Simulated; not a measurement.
**AlNH₃ (quartet): correlated methods under varied settings at distance Al1–H4 along a hydrogen transfer = 1.644 Å**

Aim: run AlNH₃ (quartet) at one geometry under a spread of methods and options, and see what each costs and gives.

Computed with an electronic-structure code, Gaussian basis. Level: the settings change from run to run.

20 further runs of the same task are left out: 9 for a known fault of the program, 11 that didn't finish.

### 1 The geometry

The geometry derives from fragments relaxed apart (PBE0/def2-TZVP) and kept rigid, so it is no stationary point. A hydrogen atom is moved between rigid fragments.

5 atoms, charge 0, spin multiplicity 4.

Atoms are counted from 1 here; the program's logs count them from 0.

Bond lengths: Al1–H2 1.586 Å, Al1–H3 1.586 Å, Al1–H4 1.644 Å. Angles: H2–Al1–H3 120.0°, H2–Al1–H4 120.0°, H3–Al1–H4 120.0°.

Geometry (Å):

```xyz
5

Al   -0.9659    0.0000    0.0000
H    -1.7589    1.3734    0.0000
H    -1.7589   -1.3734    0.0000
H     0.6781    0.0000    0.0000
N     2.0651    0.0000    0.0000
```

### 2 HF/6-31G*

Input file in.yaml:

```yaml
crystal:
  periodic: [false, false, false]
  atoms:
    - {symbol: Al, position_ang: [-0.965938, 0.000000, 0.000000]}
    - {symbol: H, position_ang: [-1.758862, 1.373384, 0.000000]}
    - {symbol: H, position_ang: [-1.758862, -1.373384, 0.000000]}
    - {symbol: H, position_ang: [0.678062, 0.000000, 0.000000]}
    - {symbol: N, position_ang: [2.065062, 0.000000, 0.000000]}
basis:
  gaussian: {orbitals: "6-31G*"}
magnetization: {spin_polarized: true, initial_magnetization: 3}
hamiltonian: {xc: hf}
scf: {lower_state_search: full}
output: {forces: true, orbitals: {seedname: orbitals}}
```

On the command line:

```
$ dft run in.yaml --threads 1 --pin off --events-out ev --progress --plain --max-ram 2393MiB
```

Output:

```text
Functional definition: HF
  name "HF"
  cite "Fock, Z. Phys. 61, 126 (1930) doi:10.1007/BF01340294"
  parent pbe
  exchange = exact_x
  correlation = 0
396 factors; integrals over basis functions are off by at most 1.1e-3 eV
mean field evaluation 1: about -8106.4178 eV, gradient 8.9e0 eV
mean field evaluation 2: about -8106.4361 eV, gradient 9.0e0 eV
mean field evaluation 4: about -8107.5413 eV, gradient 1.4e0 eV
mean field evaluation 8: about -8107.5883 eV, gradient 2.5e-3 eV
mean field evaluation 16: about -8107.2217 eV, gradient 2.9e0 eV
mean field evaluation 32: about -8092.1522 eV, gradient 2.1e0 eV
mean field -8107.58833122 eV, -297.9483756516 hartree, gradient 8.2e-5 eV, S^2 3.781828; 2 other end points of the search recorded, 0 dependent functions left out
the calculation of the forces begins
reference -8107.58833122 eV, -297.9483756516 hartree; 13, 10 occupied and 27, 30 virtual orbitals, 396 factors
Total energy: -8107.58833122 eV, -297.9483756516 hartree
Atom 0 at    -0.965938     0.000000     0.000000 Å, force    -0.758878    -0.000000     0.000000 eV/Å
Atom 1 at    -1.758862     1.373384     0.000000 Å, force    -0.056252     0.024159     0.000000 eV/Å
Atom 2 at    -1.758862    -1.373384     0.000000 Å, force    -0.056252    -0.024159    -0.000000 eV/Å
Atom 3 at     0.678062     0.000000     0.000000 Å, force    -1.781250    -0.000000    -0.000000 eV/Å
Atom 4 at     2.065062     0.000000     0.000000 Å, force     2.652632     0.000000     0.000000 eV/Å
Dipole moment:    -0.086510    -0.000000     0.000000 e Å
```

It took 0.54 s on 1 thread of Arm Neoverse V1, shared host.

From the report: ⟨S²⟩ of the determinant 3.782 (pure quartet: 3.75).

### 3 NEVPT2(7,5)/cc-pVDZ

in.yaml: that of step 2 with these lines changed.

```diff
@@ -9,6 +9,4 @@
 basis:
-  gaussian: {orbitals: "6-31G*"}
-magnetization: {spin_polarized: true, initial_magnetization: 3}
-hamiltonian: {xc: hf}
-scf: {lower_state_search: full}
-output: {forces: true, orbitals: {seedname: orbitals}}
+  gaussian: {orbitals: cc-pVDZ}
+magnetization: {spin_polarized: false, initial_magnetization: 3}
+correlation: {method: sc_nevpt2, electrons: valence, active_space: {window: {electrons: 7, orbitals: 5}, states: [{multiplicity: 4, weights: [1, 1, 0.5, 0.5]}], root: 3}}
```

The command is unchanged.

Output:

```text
Functional definition: HF
  name "HF"
  cite "Fock, Z. Phys. 61, 126 (1930) doi:10.1007/BF01340294"
  parent pbe
  exchange = exact_x
  correlation = 0
858 factors; integrals over basis functions are off by at most 2.2e-7 eV
mean field evaluation 1: about -8106.4364 eV, gradient 1.0e1 eV
mean field evaluation 2: about -8106.4588 eV, gradient 1.0e1 eV
mean field evaluation 4: about -8107.7565 eV, gradient 2.9e0 eV
mean field evaluation 8: about -8107.9301 eV, gradient 3.5e-1 eV
mean field evaluation 16: about -8107.9319 eV, gradient 2.8e-6 eV
mean field -8107.93188799 eV, -297.9610011300 hartree, gradient 2.8e-6 eV, S^2 3.750000; 0 other end points of the search recorded, 0 dependent functions left out
reference -8107.93188799 eV, -297.9610011300 hartree; 13, 10 occupied and 34, 37 virtual orbitals, 858 factors
state -8107.39581899 eV, -297.9413009576 hartree
state -8102.12840588 eV, -297.7477270963 hartree
state -8102.02847426 eV, -297.7440546771 hartree
state -8100.60327551 eV, -297.6916795888 hartree
state -8107.39581899 eV, -297.9413009576 hartree; corrected -8112.46368295 eV, -298.1275415231 hartree
state -8102.12840588 eV, -297.7477270963 hartree; corrected -8107.02925831 eV, -297.9278301011 hartree
state -8102.02847426 eV, -297.7440546771 hartree; corrected -8106.99103593 eV, -297.9264254544 hartree
state -8100.60327551 eV, -297.6916795888 hartree; corrected -8106.15128439 eV, -297.8955651545 hartree
Total energy: -8106.15128439 eV, -297.8955651545 hartree
```

Wall time 1.7 s (1 thread of Arm Neoverse V1, shared host).

From the report: 3 determinants; active occupations (of the averaged states) 2.00, 1.33, 1.33, 1.17, 1.17.

### 4 BCCD(T) on UHF/cc-pVDZ

in.yaml: that of step 3 with these lines changed.

```diff
@@ -10,3 +10,4 @@
   gaussian: {orbitals: cc-pVDZ}
-magnetization: {spin_polarized: false, initial_magnetization: 3}
-correlation: {method: sc_nevpt2, electrons: valence, active_space: {window: {electrons: 7, orbitals: 5}, states: [{multiplicity: 4, weights: [1, 1, 0.5, 0.5]}], root: 3}}
+magnetization: {spin_polarized: true, initial_magnetization: 3}
+correlation: {method: bccd_t, electrons: valence}
+scf: {lower_state_search: full}
```

The command is unchanged.

Output:

```text
Functional definition: HF
  name "HF"
  cite "Fock, Z. Phys. 61, 126 (1930) doi:10.1007/BF01340294"
  parent pbe
  exchange = exact_x
  correlation = 0
448 factors; integrals over basis functions are off by at most 1.0e-3 eV
mean field evaluation 1: about -8107.0229 eV, gradient 8.8e0 eV
mean field evaluation 2: about -8107.0514 eV, gradient 8.8e0 eV
mean field evaluation 4: about -8108.1361 eV, gradient 1.3e0 eV
mean field evaluation 8: about -8108.1787 eV, gradient 1.1e-1 eV
mean field evaluation 16: about -8107.8974 eV, gradient 3.4e0 eV
mean field evaluation 32: about -8108.1786 eV, gradient 2.0e-1 eV
mean field evaluation 64: about -8102.0351 eV, gradient 5.8e-2 eV
mean field evaluation 96: about -8105.2154 eV, gradient 5.9e-2 eV
mean field -8108.17909787 eV, -297.9700859254 hartree, gradient 9.3e-6 eV, S^2 3.781764; 3 other end points of the search recorded, 0 dependent functions left out
determinant -8108.17909787 eV, -297.9700859254 hartree, with singles and doubles -8113.71585941 eV, -298.1735581593 hartree
determinant -8105.21552623 eV, -297.8611766765 hartree, with singles and doubles -8111.12839835 eV, -298.0784707190 hartree
6 core orbitals not correlated: weight in the atoms' cores, before any rotation towards them, 1.000 or more for the frozen orbitals, at most 0.000 for the correlated occupied ones
reference -8108.17909787 eV, -297.9700859254 hartree; 7, 4 occupied and 34, 37 virtual orbitals, 448 factors
second order -4.40363925 eV of doubles, -0.00000000 eV of singles
cycle   1  -5.53221880 eV  change    4.5e-3 eV  update   4.2e-3
cycle   2  -5.53120194 eV  change    1.0e-3 eV  update   1.7e-3
cycle   3  -5.53089481 eV  change    3.1e-4 eV  update   1.0e-3
cycle   4  -5.53137196 eV  change   -4.8e-4 eV  update   4.7e-4
cycle   5  -5.53151723 eV  change   -1.5e-4 eV  update   1.7e-4
cycle   6  -5.53150371 eV  change    1.4e-5 eV  update   6.2e-5
cycle   7  -5.53150823 eV  change   -4.5e-6 eV  update   2.0e-5
cycle   8  -5.53151364 eV  change   -5.4e-6 eV  update   8.6e-6
perturbative correction -0.09537436 eV, -0.0035049431 hartree
Total energy: -8113.80598587 eV, -298.1768702454 hartree
```

Wall time 2.5 s (1 thread of Arm Neoverse V1, shared host).

From the report: ⟨S²⟩ of the determinant 3.782 (pure quartet: 3.75); correlation -5.6269 eV; largest double amplitude 0.03.

### 5 CCSDT(Q)/B on ROHF/STO-3G

in.yaml: that of step 4 with these lines changed.

```diff
@@ -9,5 +9,5 @@
 basis:
-  gaussian: {orbitals: cc-pVDZ}
-magnetization: {spin_polarized: true, initial_magnetization: 3}
-correlation: {method: bccd_t, electrons: valence}
-scf: {lower_state_search: full}
+  gaussian: {orbitals: STO-3G}
+magnetization: {spin_polarized: false, initial_magnetization: 3}
+correlation: {method: ccsdt_q_b, electrons: valence}
+output: {forces: true}
```

Launched as before.

Output:

```text
Functional definition: HF
  name "HF"
  cite "Fock, Z. Phys. 61, 126 (1930) doi:10.1007/BF01340294"
  parent pbe
  exchange = exact_x
  correlation = 0
269 factors; integrals over basis functions are off by at most 3.2e-8 eV
mean field evaluation 1: about -8008.3878 eV, gradient 1.2e1 eV
mean field evaluation 2: about -8008.4208 eV, gradient 1.2e1 eV
mean field evaluation 4: about -8010.0870 eV, gradient 2.1e0 eV
mean field evaluation 8: about -8010.2031 eV, gradient 7.3e-2 eV
mean field evaluation 16: about -8010.1589 eV, gradient 7.5e-1 eV
mean field -8010.20320868 eV, -294.3695384082 hartree, gradient 9.0e-7 eV, S^2 3.750000; 0 other end points of the search recorded, 0 dependent functions left out
6 core orbitals not correlated: weight in the atoms' cores, before any rotation towards them, 0.999 or more for the frozen orbitals, at most 0.000 for the correlated occupied ones
reference -8010.20320868 eV, -294.3695384082 hartree; 7, 4 occupied and 4, 7 virtual orbitals, 269 factors
second order -1.08075871 eV of doubles, -0.07975690 eV of singles
cycle   1  -1.54233569 eV  change   -3.8e-1 eV  update   5.8e-2
cycle   2  -1.78682398 eV  change   -2.4e-1 eV  update   2.7e-2
cycle   3  -1.80428056 eV  change   -1.7e-2 eV  update   9.1e-3
cycle   4  -1.81182818 eV  change   -7.5e-3 eV  update   3.4e-3
cycle   5  -1.81228620 eV  change   -4.6e-4 eV  update   1.4e-3
cycle   6  -1.81168183 eV  change    6.0e-4 eV  update   6.1e-4
cycle   7  -1.81185257 eV  change   -1.7e-4 eV  update   2.9e-4
cycle   8  -1.81207645 eV  change   -2.2e-4 eV  update   1.3e-4
cycle   9  -1.81204750 eV  change    2.9e-5 eV  update   7.0e-5
cycle  10  -1.81204435 eV  change    3.1e-6 eV  update   4.9e-5
cycle  11  -1.81204101 eV  change    3.3e-6 eV  update   2.2e-5
cycle  12  -1.81204377 eV  change   -2.8e-6 eV  update   1.4e-5
cycle  13  -1.81204663 eV  change   -2.9e-6 eV  update   7.8e-6
cycle  14  -1.81204646 eV  change    1.7e-7 eV  update   2.2e-6
cycle  15  -1.81204601 eV  change    4.4e-7 eV  update   1.1e-6
perturbative correction -0.00032376 eV, -0.0000118978 hartree
the calculation of the forces begins
mean field evaluation 32: about -8010.2032 eV, gradient 9.0e-7 eV
Total energy: -8012.01557845 eV, -294.4361417687 hartree
Atom 0 at    -0.965938     0.000000     0.000000 Å, force    -0.793078     0.000000     0.000000 eV/Å
Atom 1 at    -1.758862     1.373384     0.000000 Å, force     0.674413    -1.362186    -0.000000 eV/Å
Atom 2 at    -1.758862    -1.373384     0.000000 Å, force     0.674413     1.362186    -0.000000 eV/Å
Atom 3 at     0.678062     0.000000     0.000000 Å, force    -3.456798     0.000000     0.000000 eV/Å
Atom 4 at     2.065062     0.000000     0.000000 Å, force     2.901049    -0.000000     0.000000 eV/Å
Dipole moment:    -0.037560     0.000000     0.000000 e Å
```

Wall time 8 s (1 thread of Arm Neoverse V1, shared host).

From the report: correlation -1.8124 eV; T1 0.023; largest double amplitude 0.07.

### 6 The runs in one table

Where basis and cores are those of an earlier UCCSDT(Q)/cc-pVDZ run (-8113.8344 eV), and the state is the same kind, the miss against it is given.

```csv
level,correlated,functions,energy (eV),from UCCSDT(Q) (meV),time
HF/6-31G*,,40,-8107.5883,,0.54 s
"NEVPT2(7,5)/cc-pVDZ (excited root 3 of an average)",valence,47,-8106.1513,,1.7 s
BCCD(T) on UHF/cc-pVDZ,valence,47,-8113.8060,28.4,2.5 s
CCSDT(Q)/B on ROHF/STO-3G,valence,17,-8012.0156,,8 s
```

### 7 Outcome

| quantity | value |
| --- | --- |
| runs | 4 |
| quickest | HF/6-31G*, 0.54 s |
| slowest | CCSDT(Q)/B on ROHF/STO-3G, 8 s |

In words: Total energies in different bases, with other cores or another treatment of relativity can't be set against each other. CCSDT(Q)/B on ROHF/STO-3G took 15 times as long as HF/6-31G*; the jobs differ in more than the method.
